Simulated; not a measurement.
We consider fcc Pd, described by PBEsol (PAW).

Settings: plane-wave cutoff 520 eV, 28×28×28 k mesh, Fermi–Dirac smearing of width 0.04 eV, scalar-relativistic PAW data made under PBE.

Computed at the level's own relaxed cell.

Elastic tensor (GPa, Voigt notation, ions relaxed):

```
  242.9   184.1   184.1     0.0     0.0     0.0
  184.1   242.9   184.1     0.0     0.0     0.0
  184.1   184.1   242.9     0.0     0.0     0.0
    0.0     0.0     0.0    74.3     0.0     0.0
    0.0     0.0     0.0     0.0    74.3     0.0
    0.0     0.0     0.0     0.0     0.0    74.3
```

Worked from these constants: the tetragonal shear constant is C′ = (C11 − C12)/2 = 29.4 GPa against C44 = 74.3 GPa, so the tetragonal shear is the softer. The Zener ratio C44/C′ is 2.53 (1 for an isotropic solid), and the Cauchy pressure C12 − C44 is 109.8 GPa. With C11 + 2C12 = 611.1 GPa all three Born conditions hold; they don't test modes at the zone boundary.

Measured, for comparison: elastic constant C11 234 GPa, elastic constant C12 176 GPa, elastic constant C44 71.2 GPa (0 K, extrapolated to 0 K; zero-point effects included; as tabulated in Malica and Corso (2021), arXiv:2109.00459). Computed less measured: elastic constant C11 +3.8 %; C12 and C44 also lie above the measured values, by slightly more in proportion.

Static lattice: no zero-point or thermal effects.

The program is a first-principles code.
